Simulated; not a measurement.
**AlH₃ (singlet): correlated methods under varied settings at distance Al1–H3 = 2.185 Å**

Aim: run AlH₃ (singlet) at one geometry under a spread of methods and options, and see what each costs and gives.

Program: an electronic-structure code, Gaussian basis. Level of theory: the settings change from run to run. These are calculated values, not measurements.

21 further runs of the same task are left out: 9 for a known fault of the program, 9 that didn't finish, 3 set aside as unsound or not needed.

## 1. What is computed

The geometry derives from a PBE0/def2-TZVP stationary point (not a proven minimum). One bond is set to the value named and the two fragments are kept rigid.

4 atoms, charge 0, spin multiplicity 1.

Atoms are counted from 1 here; the program's logs count them from 0.

Bond lengths: Al1–H2 1.586 Å, Al1–H4 1.586 Å. Angles: H2–Al1–H4 120.0°.

## 2. CASCI(4,7)/def2-SVP

The input, in.yaml:

```yaml
crystal:
  periodic: [false, false, false]
  atoms:
    - {symbol: Al, position_ang: [0.010228, -0.017334, 0.000035]}
    - {symbol: H, position_ang: [1.596004, -0.002283, -0.000048]}
    - {symbol: H, position_ang: [-1.100182, 1.864473, -0.003809]}
    - {symbol: H, position_ang: [-0.769625, -1.398179, 0.002908]}
basis:
  gaussian: {orbitals: def2-SVP}
hamiltonian: {pseudopotentials: {relativity: scalar}}
correlation: {active_space: {window: {electrons: 4, orbitals: 7}, fixed_orbitals: true, states: [{multiplicity: 1, weights: [1, 0.5, 1]}]}}
scf: {lower_state_search: full}
```

Command:

```console
$ dft run in.yaml --threads 1 --pin off --events-out ev --progress --plain --max-ram 2393MiB
```

The log of the run:

```text
Functional definition: HF
  name "HF"
  cite "Fock, Z. Phys. 61, 126 (1930) doi:10.1007/BF01340294"
  parent pbe
  exchange = exact_x
  correlation = 0
532 factors; integrals over basis functions are off by at most 1.7e-7 eV
mean field evaluation 1: about -6636.4396 eV, gradient 8.8e0 eV
mean field evaluation 2: about -6636.4406 eV, gradient 8.8e0 eV
mean field evaluation 4: about -6636.9148 eV, gradient 3.7e-1 eV
mean field evaluation 8: about -6636.9157 eV, gradient 3.2e-5 eV
mean field -6636.91566757 eV, -243.9021521201 hartree, gradient 9.2e-7 eV, S^2 0.000000; 0 other end points of the search recorded, 0 dependent functions left out
reference -6636.91566757 eV, -243.9021521201 hartree; 8, 8 occupied and 25, 25 virtual orbitals, 532 factors
state -6637.30966477 eV, -243.9166312502 hartree
state -6632.69433898 eV, -243.7470211556 hartree
state -6630.87958146 eV, -243.6803300470 hartree
Total energy: -6633.81456629 eV, -243.7881887500 hartree
Relativity: scalar
```

Run time: 0.12 s. Hardware: 1 thread of Arm Neoverse V2, shared host.

From the report: 133 determinants; active occupations (of the averaged states) 1.75, 1.59, 0.60, 0.05, 0.01, 0.01, 0.00.

## 3. HF/cc-pVDZ

The input, in.yaml:

```yaml
crystal:
  periodic: [false, false, false]
  atoms:
    - {symbol: Al, position_ang: [0.010228, -0.017334, 0.000035]}
    - {symbol: H, position_ang: [1.596004, -0.002283, -0.000048]}
    - {symbol: H, position_ang: [-1.100182, 1.864473, -0.003809]}
    - {symbol: H, position_ang: [-0.769625, -1.398179, 0.002908]}
basis:
  gaussian: {orbitals: cc-pVDZ}
magnetization: {spin_polarized: false}
hamiltonian: {xc: hf}
output: {orbitals: {seedname: orbitals}}
```

Same command.

The log of the run:

```text
Functional definition: HF
  name "HF"
  cite "Fock, Z. Phys. 61, 126 (1930) doi:10.1007/BF01340294"
  parent pbe
  exchange = exact_x
  correlation = 0
308 factors; integrals over basis functions are off by at most 1.5e-3 eV
mean field evaluation 1: about -6627.7709 eV, gradient 8.6e0 eV
mean field evaluation 2: about -6627.7713 eV, gradient 8.5e0 eV
mean field evaluation 4: about -6628.2546 eV, gradient 3.3e-1 eV
mean field evaluation 8: about -6628.2554 eV, gradient 2.7e-5 eV
mean field -6628.25535658 eV, -243.5838915616 hartree, gradient 2.7e-5 eV, S^2 0.000000; 0 other end points of the search recorded, 0 dependent functions left out
reference -6628.25535658 eV, -243.5838915616 hartree; 8, 8 occupied and 25, 25 virtual orbitals, 308 factors
Total energy: -6628.25535658 eV, -243.5838915616 hartree
```

Run time: 0.09 s. Hardware: 1 thread of Arm Neoverse V2, shared host.

## 4. CCSD(T) on UHF/cc-pVDZ

in.yaml: that of step 3 with these lines changed.

```diff
@@ -8,5 +8,5 @@
 basis:
-  gaussian: {orbitals: cc-pVDZ}
-magnetization: {spin_polarized: false}
-hamiltonian: {xc: hf}
-output: {orbitals: {seedname: orbitals}}
+  gaussian: {orbitals: cc-pVDZ, fitting: {mean_field: def2-universal-jkfit}}
+magnetization: {spin_polarized: true, initial_magnetization: 0}
+correlation: {method: ccsd_t, electrons: outside_noble_gas}
+output: {forces: true}
```

Same command.

The log of the run, shortened:

```text
Functional definition: HF
  name "HF"
  cite "Fock, Z. Phys. 61, 126 (1930) doi:10.1007/BF01340294"
  parent pbe
[...]
182 factors; integrals over basis functions are off by at most 5.4e-1 eV
[...]
mean field -6628.25658674 eV, -243.5839367688 hartree, gradient 2.2e-6 eV, S^2 0.000000; 2 other end points of the search recorded, 0 dependent functions left out
5 core orbitals not correlated: weight in the atoms' cores, before any rotation towards them, 1.000 or more for the frozen orbitals, at most 0.000 for the correlated occupied ones
reference -6628.25658674 eV, -243.5839367688 hartree; 3, 3 occupied and 25, 25 virtual orbitals, 182 factors
second order -2.11183761 eV of doubles, -0.00000000 eV of singles
cycle   1  -2.61226663 eV  change   -5.0e-1 eV  update   6.2e-2
[...]
cycle  11  -2.86048902 eV  change    3.3e-7 eV  update   2.7e-7
perturbative correction -0.04234769 eV, -0.0015562490 hartree
[...]
Total energy: -6631.15942344 eV, -243.6906140503 hartree
Atom 0 at     0.010228    -0.017334     0.000035 Å, force    -1.247571     2.114254    -0.004319 eV/Å
Atom 1 at     1.596004    -0.002283    -0.000048 Å, force    -0.029439     0.111191    -0.000228 eV/Å
Atom 2 at    -1.100182     1.864473    -0.003809 Å, force     1.360110    -2.304972     0.004708 eV/Å
Atom 3 at    -0.769625    -1.398179     0.002908 Å, force    -0.083100     0.079527    -0.000161 eV/Å
Dipole moment:     0.112190    -0.190129     0.000388 e Å
```

It took 0.54 s on 1 thread of Arm Neoverse V2, shared host.

From the report: ⟨S²⟩ of the determinant 0.000 (pure singlet: 0.00); correlation -2.9028 eV; T1 0.015; largest double amplitude 0.13.

## 5. BCCD on RHF/aug-cc-pVDZ

The input, in.yaml:

```yaml
crystal:
  periodic: [false, false, false]
  atoms:
    - {symbol: Al, position_ang: [0.010228, -0.017334, 0.000035]}
    - {symbol: H, position_ang: [1.596004, -0.002283, -0.000048]}
    - {symbol: H, position_ang: [-1.100182, 1.864473, -0.003809]}
    - {symbol: H, position_ang: [-0.769625, -1.398179, 0.002908]}
basis:
  gaussian: {orbitals: aug-cc-pVDZ}
magnetization: {spin_polarized: false}
correlation: {method: bccd, electrons: outside_noble_gas}
```

Launched as before.

The log of the run, shortened:

```text
Functional definition: HF
  name "HF"
  cite "Fock, Z. Phys. 61, 126 (1930) doi:10.1007/BF01340294"
  parent pbe
[...]
522 factors; integrals over basis functions are off by at most 6.0e-4 eV
[...]
mean field -6628.28732847 eV, -243.5850665068 hartree, gradient 1.2e-6 eV, S^2 0.000000; 0 other end points of the search recorded, 0 dependent functions left out
5 core orbitals not correlated: weight in the atoms' cores, before any rotation towards them, 1.000 or more for the frozen orbitals, at most 0.000 for the correlated occupied ones
reference -6628.28732847 eV, -243.5850665068 hartree; 3, 3 occupied and 46, 46 virtual orbitals, 522 factors
second order -2.25700110 eV of doubles, -0.00000000 eV of singles
cycle   1  -2.78591533 eV  change   -5.3e-1 eV  update   6.3e-2
[...]
cycle  10  -3.03001548 eV  change   -1.3e-7 eV  update   2.3e-6
Total energy: -6631.31734395 eV, -243.6964175218 hartree
```

It took 0.51 s on 1 thread of Arm Neoverse V2, shared host.

From the report: correlation -3.0300 eV; largest double amplitude 0.06.

## 6. HF/def2-mTZVP

in.yaml: that of step 5 with these lines changed.

```diff
@@ -8,4 +8,5 @@
 basis:
-  gaussian: {orbitals: aug-cc-pVDZ}
-magnetization: {spin_polarized: false}
-correlation: {method: bccd, electrons: outside_noble_gas}
+  gaussian: {orbitals: def2-mTZVP}
+magnetization: {spin_polarized: true, initial_magnetization: 0}
+hamiltonian: {xc: hf}
+output: {orbitals: {seedname: orbitals}}
```

The command is unchanged.

The log of the run:

```text
Functional definition: HF
  name "HF"
  cite "Fock, Z. Phys. 61, 126 (1930) doi:10.1007/BF01340294"
  parent pbe
  exchange = exact_x
  correlation = 0
303 factors; integrals over basis functions are off by at most 5.8e-4 eV
mean field evaluation 1: about -6627.6940 eV, gradient 6.2e0 eV
mean field evaluation 2: about -6627.6943 eV, gradient 6.2e0 eV
mean field evaluation 4: about -6628.1795 eV, gradient 3.9e-1 eV
mean field evaluation 8: about -6628.1808 eV, gradient 4.7e-6 eV
mean field evaluation 16: about -6628.1701 eV, gradient 2.2e-1 eV
mean field evaluation 32: about -6628.1453 eV, gradient 1.7e0 eV
mean field -6628.18075402 eV, -243.5811499681 hartree, gradient 1.4e-5 eV, S^2 0.000000; 0 other end points of the search recorded, 0 dependent functions left out
reference -6628.18075402 eV, -243.5811499681 hartree; 8, 8 occupied and 23, 23 virtual orbitals, 303 factors
Total energy: -6628.18075402 eV, -243.5811499681 hartree
```

Wall time 0.12 s (1 thread of Arm Neoverse V2, shared host).

From the report: ⟨S²⟩ of the determinant 0.000 (pure singlet: 0.00).

## 7. HF/cc-pVDZ

in.yaml: that of step 6 with these lines changed.

```diff
@@ -8,5 +8,6 @@
 basis:
-  gaussian: {orbitals: def2-mTZVP}
-magnetization: {spin_polarized: true, initial_magnetization: 0}
+  gaussian: {orbitals: cc-pVDZ, fitting: {mean_field: def2-universal-jkfit}}
+magnetization: {spin_polarized: false}
 hamiltonian: {xc: hf}
-output: {orbitals: {seedname: orbitals}}
+accuracy: high
+output: {forces: true, orbitals: {seedname: orbitals}}
```

Same command.

The log of the run, shortened:

```text
Functional definition: HF
  name "HF"
  cite "Fock, Z. Phys. 61, 126 (1930) doi:10.1007/BF01340294"
  parent pbe
[...]
182 factors; integrals over basis functions are off by at most 5.4e-1 eV
[...]
mean field -6628.25658674 eV, -243.5839367692 hartree, gradient 2.2e-8 eV, S^2 0.000000; 0 other end points of the search recorded, 0 dependent functions left out
[...]
reference -6628.25658674 eV, -243.5839367692 hartree; 8, 8 occupied and 25, 25 virtual orbitals, 182 factors
Total energy: -6628.25658674 eV, -243.5839367692 hartree
Atom 0 at     0.010228    -0.017334     0.000035 Å, force    -1.353312     2.293452    -0.004685 eV/Å
Atom 1 at     1.596004    -0.002283    -0.000048 Å, force    -0.141275     0.158784    -0.000323 eV/Å
Atom 2 at    -1.100182     1.864473    -0.003809 Å, force     1.565278    -2.652670     0.005419 eV/Å
Atom 3 at    -0.769625    -1.398179     0.002908 Å, force    -0.070691     0.200434    -0.000411 eV/Å
Dipole moment:     0.151756    -0.257180     0.000525 e Å
```

It took 0.06 s on 1 thread of Arm Neoverse V2, shared host.

## 8. CISD/def2-SVPD

The input, in.yaml:

```yaml
crystal:
  periodic: [false, false, false]
  atoms:
    - {symbol: Al, position_ang: [0.010228, -0.017334, 0.000035]}
    - {symbol: H, position_ang: [1.596004, -0.002283, -0.000048]}
    - {symbol: H, position_ang: [-1.100182, 1.864473, -0.003809]}
    - {symbol: H, position_ang: [-0.769625, -1.398179, 0.002908]}
basis:
  gaussian: {orbitals: def2-SVPD, fitting: {mean_field: def2-universal-jkfit}}
correlation: {active_space: {ras: {orbitals: [8, 0, 40], electrons: 16, max_holes: 2, max_particles: 2}, fixed_orbitals: true}}
output: {forces: true}
```

The command is unchanged.

The log of the run, shortened:

```text
Functional definition: HF
  name "HF"
  cite "Fock, Z. Phys. 61, 126 (1930) doi:10.1007/BF01340294"
  parent pbe
[...]
182 factors; integrals over basis functions are off by at most 5.3e-1 eV
[...]
mean field -6626.20924121 eV, -243.5086982084 hartree, gradient 8.3e-6 eV, S^2 0.000000; 0 other end points of the search recorded, 0 dependent functions left out
reference -6626.20924121 eV, -243.5086982084 hartree; 8, 8 occupied and 40, 40 virtual orbitals, 182 factors
state -6629.30306144 eV, -243.6223940049 hartree
[...]
Total energy: -6629.30306144 eV, -243.6223940049 hartree
Atom 0 at     0.010228    -0.017334     0.000035 Å, force    -1.241459     2.103895    -0.004298 eV/Å
Atom 1 at     1.596004    -0.002283    -0.000048 Å, force    -0.194597     0.116942    -0.000235 eV/Å
Atom 2 at    -1.100182     1.864473    -0.003809 Å, force     1.444340    -2.447717     0.005000 eV/Å
Atom 3 at    -0.769625    -1.398179     0.002908 Å, force    -0.008284     0.226880    -0.000468 eV/Å
Dipole moment:     0.127300    -0.215735     0.000441 e Å
```

It took 2.3 s on 1 thread of Arm Neoverse V2, shared host.

From the report: 40,293 determinants.

## 9. CASCI(6,4)/cc-pVDZ

The input, in.yaml:

```yaml
crystal:
  periodic: [false, false, false]
  atoms:
    - {symbol: Al, position_ang: [0.010228, -0.017334, 0.000035]}
    - {symbol: H, position_ang: [1.596004, -0.002283, -0.000048]}
    - {symbol: H, position_ang: [-1.100182, 1.864473, -0.003809]}
    - {symbol: H, position_ang: [-0.769625, -1.398179, 0.002908]}
basis:
  gaussian: {orbitals: cc-pVDZ, fitting: {mean_field: def2-universal-jkfit}}
correlation: {active_space: {window: {electrons: 6, orbitals: 4}, fixed_orbitals: true}}
scf: {lower_state_search: full}
```

The command is unchanged.

The log of the run:

```text
Functional definition: HF
  name "HF"
  cite "Fock, Z. Phys. 61, 126 (1930) doi:10.1007/BF01340294"
  parent pbe
  exchange = exact_x
  correlation = 0
182 factors; integrals over basis functions are off by at most 5.4e-1 eV
mean field evaluation 1: about -6627.7732 eV, gradient 8.5e0 eV
mean field evaluation 2: about -6628.2226 eV, gradient 2.1e0 eV
mean field evaluation 4: about -6628.2566 eV, gradient 3.5e-2 eV
mean field -6628.25658674 eV, -243.5839367688 hartree, gradient 8.4e-6 eV, S^2 0.000000; 0 other end points of the search recorded, 0 dependent functions left out
reference -6628.25658674 eV, -243.5839367688 hartree; 8, 8 occupied and 25, 25 virtual orbitals, 182 factors
state -6628.28644360 eV, -243.5850339884 hartree
Total energy: -6628.28644360 eV, -243.5850339884 hartree
```

Wall time 0.06 s (1 thread of Arm Neoverse V2, shared host).

From the report: 6 determinants; active occupations 2.00, 2.00, 2.00, 0.00.

## 10. NEVPT2(4,4)/cc-pVDZ

The input, in.yaml:

```yaml
crystal:
  periodic: [false, false, false]
  atoms:
    - {symbol: Al, position_ang: [0.010228, -0.017334, 0.000035]}
    - {symbol: H, position_ang: [1.596004, -0.002283, -0.000048]}
    - {symbol: H, position_ang: [-1.100182, 1.864473, -0.003809]}
    - {symbol: H, position_ang: [-0.769625, -1.398179, 0.002908]}
basis:
  gaussian: {orbitals: cc-pVDZ}
correlation: {method: sc_nevpt2, electrons: valence, active_space: {window: {electrons: 4, orbitals: 4}}}
accuracy: high
```

The command is unchanged.

The log of the run, shortened:

```text
Functional definition: HF
  name "HF"
  cite "Fock, Z. Phys. 61, 126 (1930) doi:10.1007/BF01340294"
  parent pbe
[...]
672 factors; integrals over basis functions are off by at most 3.6e-9 eV
[...]
mean field -6628.25538314 eV, -243.5838925376 hartree, gradient 2.7e-8 eV, S^2 0.000000; 0 other end points of the search recorded, 0 dependent functions left out
reference -6628.25538314 eV, -243.5838925376 hartree; 8, 8 occupied and 25, 25 virtual orbitals, 672 factors
state -6629.30660592 eV, -243.6225242623 hartree
state -6629.30660592 eV, -243.6225242623 hartree; corrected -6630.57911626 eV, -243.6692881547 hartree
state -6629.03578285 eV, -243.6125716978 hartree
state -6629.03578285 eV, -243.6125716978 hartree; corrected -6630.54467177 eV, -243.6680223430 hartree
state -6629.30660592 eV, -243.6225242623 hartree; corrected -6630.57911626 eV, -243.6692881547 hartree
Total energy: -6630.57911626 eV, -243.6692881547 hartree
```

It took 1 s on 1 thread of Arm Neoverse V2, shared host.

From the report: 36 determinants; active occupations 1.98, 1.93, 0.08, 0.02.

## 11. All runs side by side

Where basis and cores are those of an earlier FCI/cc-pVDZ run (-6631.1803 eV), and the state is the same kind, the miss against it is given.

```csv
level,correlated,functions,energy (eV),from FCI (meV),time
"CASCI(4,7)/def2-SVP (mean of several states, relativity set)",,33,-6633.8146,,0.12 s
HF/cc-pVDZ,,33,-6628.2554,2924.9,0.09 s
CCSD(T) on UHF/cc-pVDZ,outside noble gas,33,-6631.1594,20.8,0.54 s
BCCD on RHF/aug-cc-pVDZ,outside noble gas,54,-6631.3173,,0.51 s
HF/def2-mTZVP,,31,-6628.1808,,0.12 s
HF/cc-pVDZ,,33,-6628.2566,2923.7,0.06 s
CISD/def2-SVPD,all,48,-6629.3031,,2.3 s
"CASCI(6,4)/cc-pVDZ",,33,-6628.2864,2893.8,0.06 s
"NEVPT2(4,4)/cc-pVDZ",valence,33,-6630.5791,,1 s
```

## 12. Outcome

| quantity | value |
| --- | --- |
| runs | 9 |
| quickest | HF/cc-pVDZ, 0.06 s |
| slowest | CISD/def2-SVPD, 2.3 s |

What this shows: Total energies in different bases, with other cores or another treatment of relativity can't be set against each other. CISD/def2-SVPD took 38 times as long as HF/cc-pVDZ; the jobs differ in more than the method. Hartree-Fock, CASSCF and CASCI lack dynamic correlation by design.
